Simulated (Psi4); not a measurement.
# C4H6 (cyclobutene): SVWN5/def2-SVP

What is the vertical ionisation energy of C4H6 (cyclobutene) at SVWN5/def2-SVP? 

The calculation is run with Psi4 1.11.

1 further run of the same task is left out (set aside as unsound or not needed).

**What was measured.**

From NIST CCCBDB, for the gas: dipole moment 0.13 D.

The results are compared with them further down.

## (1) Starting point

C4H6 has 10 atoms, charge 0, and is taken as a singlet. As SMILES, `C1=CCC1`. Geometry: relaxed at PBE0-D4/def2-TZVP.

Bond lengths: C1–C2 1.334 Å, C2–C3 1.508 Å, C1–C4 1.508 Å, C3–C4 1.558 Å, C1–H5 1.084 Å, C2–H6 1.084 Å, C3–H7 1.093 Å, C3–H8 1.094 Å, C4–H9 1.093 Å, C4–H10 1.094 Å. Some angles: C1–C2–C3 94.3°, C2–C1–C4 94.3°, C2–C3–C4 85.7°, C1–C4–C3 85.7°, C1–C2–H6 133.5°, C3–C2–H6 132.2°, C2–C1–H5 133.5°, C4–C1–H5 132.2°, C2–C3–H7 115.8°, C2–C3–H8 115.8°.

## (2) Energy and forces at SVWN5/def2-SVP

Input file job.dat:

```
memory 1600 MB

molecule {
  0 1
  C     -0.330000     1.010500    -0.386400
  C     -1.095000     0.121800     0.249600
  C      0.015700    -0.884200     0.415100
  C      0.909300     0.154000    -0.327900
  H     -0.516400     1.994800    -0.800900
  H     -2.137500     0.111500     0.547000
  H     -0.118800    -1.833400    -0.110700
  H      0.317500    -1.095900     1.444600
  H      1.737300     0.553600     0.264000
  H      1.301000    -0.184000    -1.291300
  symmetry c1
}

set globals {
  basis                def2-SVP
  puream               true
  e_convergence        1e-09
  d_convergence        1e-08
  scf_type             pk
  dft_radial_points    99
  dft_spherical_points 590
}

energy_value, wavefunction = gradient('scf', dft_functional={"name": "SVWN5", "x_functionals": {"LDA_X": {}}, "c_functionals": {"LDA_C_VWN": {}}}, return_wfn=True)
oeprop(wavefunction, 'LOWDIN_CHARGES', 'QUADRUPOLE', 'MAYER_INDICES')
```

The run is started by

```
$ psi4 -i job.dat -o job.out -n 1
```

job.out:

```text
[...]
  Running in c1 symmetry.
[...]
  Nuclear repulsion =  113.694935757934644
[...]
  Multiplicity = 1
[...]
  Nalpha       = 15
  Nbeta        = 15
[...]
    Number of basis functions: 86
[...]
   @RKS iter   1:  -153.86640816012522    2.93291e-01   1.09323e-02 ADIIS/DIIS
[...]
   @RKS iter  11:  -154.39260636424640   -2.78533e-12   4.19063e-09 DIIS
[...]
    Orbital Energies [Eh]
    ---------------------
    Doubly Occupied:
       1A     -9.784703     2A     -9.784398     3A     -9.781133
       4A     -9.780871     5A     -0.775955     6A     -0.579828
       7A     -0.569668     8A     -0.449910     9A     -0.449128
      10A     -0.413473    11A     -0.343311    12A     -0.315141
      13A     -0.290685    14A     -0.278989    15A     -0.223471
[...]
  @RKS Final Energy:  -154.39260636424640
   => Energetics <=
    Nuclear Repulsion Energy =            113.6949357579346440
    One-Electron Energy =                -433.2177009716135672
    Two-Electron Energy =                 187.5114459883220945
    DFT Exchange-Correlation Energy =     -22.3812871388896077
    Empirical Dispersion Energy =           0.0000000000000000
    VV10 Nonlocal Energy =                  0.0000000000000000
    Total Energy =                       -154.3926063642464044
[...]
  -Total Gradient:
     Atom            X                  Y                   Z
    ------   -----------------  -----------------  -----------------
       1       -0.012611700600     0.004173732180     0.001565938268
       2       -0.006690768271     0.011118593500    -0.003405398695
       3        0.002418339459    -0.016686153397     0.007167951963
       4        0.017477293615     0.000900729040    -0.005270756310
       5        0.002351523338    -0.012511315355     0.005271644561
       6        0.013261323810     0.000146478916    -0.003786450032
       7        0.001542919598     0.011058930218     0.005891194901
       8       -0.003414368004     0.002627490001    -0.011790515510
       9       -0.009663068819    -0.004603287314    -0.006653237696
      10       -0.004671414579     0.003774739530     0.011009635920
[...]
 Multipole Moments:
 ------------------------------------------------------------------------------------
     Multipole            Electronic (a.u.)      Nuclear  (a.u.)        Total (a.u.)
 ------------------------------------------------------------------------------------
 L = 1.  Multiply by 2.5417464519 to convert [e a0] to [Debye]
 Dipole X            :         -1.0317554            1.1099155            0.0781601
 Dipole Y            :          0.8177150           -0.8796648           -0.0619498
 Dipole Z            :         -0.0983584            0.1058212            0.0074628
 Magnitude           :                                                    0.1000124
 L = 2.  Multiply by 1.3450342976 to convert [e a0^2] to [Debye ang]
 Quadrupole XX       :        -97.8630224           79.5921806          -18.2708418
 Quadrupole XY       :          9.1967991           -9.1833122            0.0134868
[...]
```

Run time: 19 s. Hardware: 1 thread of Intel Xeon Platinum 8375C at 2.90GHz (Ice Lake), shared host; peak memory 0.67 GiB.

## (3) The doublet cation: a single-point energy at USVWN5/def2-SVP

Input file c4h6.inp:

```
memory 1600 MB

molecule {
  1 2
  C     -0.330000     1.010500    -0.386400
  C     -1.095000     0.121800     0.249600
  C      0.015700    -0.884200     0.415100
  C      0.909300     0.154000    -0.327900
  H     -0.516400     1.994800    -0.800900
  H     -2.137500     0.111500     0.547000
  H     -0.118800    -1.833400    -0.110700
  H      0.317500    -1.095900     1.444600
  H      1.737300     0.553600     0.264000
  H      1.301000    -0.184000    -1.291300
  symmetry c1
  no_reorient
  no_com
}

set globals {
  basis def2-SVP
  reference uks
  puream true
  e_convergence 1e-09
  d_convergence 1e-08
  scf_type pk
  dft_radial_points 99
  dft_spherical_points 590
  maxiter 100
}

energy('scf', dft_functional={"name": "SVWN5", "x_functionals": {"LDA_X": {}}, "c_functionals": {"LDA_C_VWN": {}}})
```

The run is started by

```
$ psi4 c4h6.inp c4h6.out -n 1
```

c4h6.out:

```text
[...]
  Running in c1 symmetry.
[...]
  Nuclear repulsion =  113.694935757934658
[...]
  Multiplicity = 2
[...]
  Nalpha       = 15
  Nbeta        = 14
[...]
    Number of basis functions: 86
[...]
   @UKS iter   1:  -153.73340253164383    4.26297e-01   8.51734e-03 DIIS/ADIIS
[...]
   @UKS iter  13:  -154.03801627750295   -1.36424e-12   7.08877e-09 DIIS
[...]
   @S^2 Observed:                7.512811502E-01
[...]
    Orbital Energies [Eh]
    ---------------------
    Alpha Occupied:
       1A    -10.089029     2A    -10.088799     3A    -10.025728
       4A    -10.025417     5A     -1.061725     6A     -0.849593
       7A     -0.824373     8A     -0.709943     9A     -0.703743
      10A     -0.667433    11A     -0.617730    12A     -0.555029
      13A     -0.538623    14A     -0.537475    15A     -0.517150
    Alpha Virtual:
      16A     -0.310533    17A     -0.143782    18A     -0.133250
      19A     -0.122051    20A     -0.116493    21A     -0.099149
      22A     -0.082033    23A     -0.065050    24A     -0.030893
      25A      0.003389    26A      0.080962    27A      0.135646
[...]
  @UKS Final Energy:  -154.03801627750295
   => Energetics <=
    Nuclear Repulsion Energy =            113.6949357579346582
    One-Electron Energy =                -425.3625244931970428
    Two-Electron Energy =                 179.7014615716932724
    DFT Exchange-Correlation Energy =     -22.0718891139338567
    Empirical Dispersion Energy =           0.0000000000000000
    VV10 Nonlocal Energy =                  0.0000000000000000
    Total Energy =                       -154.0380162775029476
[...]
 Multipole Moments:
 ------------------------------------------------------------------------------------
     Multipole            Electronic (a.u.)      Nuclear  (a.u.)        Total (a.u.)
 ------------------------------------------------------------------------------------
 L = 1.  Multiply by 2.5417464519 to convert [e a0] to [Debye]
 Dipole X            :          4.2051363           -4.5672791           -0.3621427
 Dipole Y            :         -3.4125360            3.7023514            0.2898154
 Dipole Z            :          0.4273365           -0.4627939           -0.0354574
 Magnitude           :                                                    0.4651855
[...]
```

Wall time 23 s (1 thread of Intel Xeon Platinum 8375C at 2.90GHz (Ice Lake), shared host); peak memory 0.67 GiB.

## (4) Summary of results

At SVWN5/def2-SVP:

| quantity | value |
| --- | --- |
| singlet C4H6: total energy | -154.39261 Eh |
| singlet C4H6: dipole moment | 0.25 D |
| singlet C4H6: HOMO energy | -6.08 eV |
| singlet C4H6: LUMO energy | -0.56 eV |
| singlet C4H6: HOMO–LUMO gap | 5.53 eV |
| singlet C4H6: largest force on an atom | 0.942 eV/Å |
| doublet cation: total energy | -154.03802 Eh |
| doublet cation: HOMO energy (highest over α and β) | -14.07 eV |
| doublet cation: LUMO energy (lowest over α and β) | -13.19 eV |
| doublet cation: ⟨S²⟩ | 0.751 |
| vertical ionisation energy (to the doublet cation) | 9.649 eV |

In words: Removing an electron at fixed nuclei costs 9.65 eV (223 kcal/mol). The largest force (singlet C4H6) is 0.94 eV/Å: the shape isn't a stationary point for this species at this level. −ε(HOMO) before ionisation, 6.08 eV, is 3.57 eV below this ionisation energy. At SVWN5/def2-SVP: The measured dipole moment is 0.13 D (NIST CCCBDB); the computed value is 0.12 D (96 %) too high.
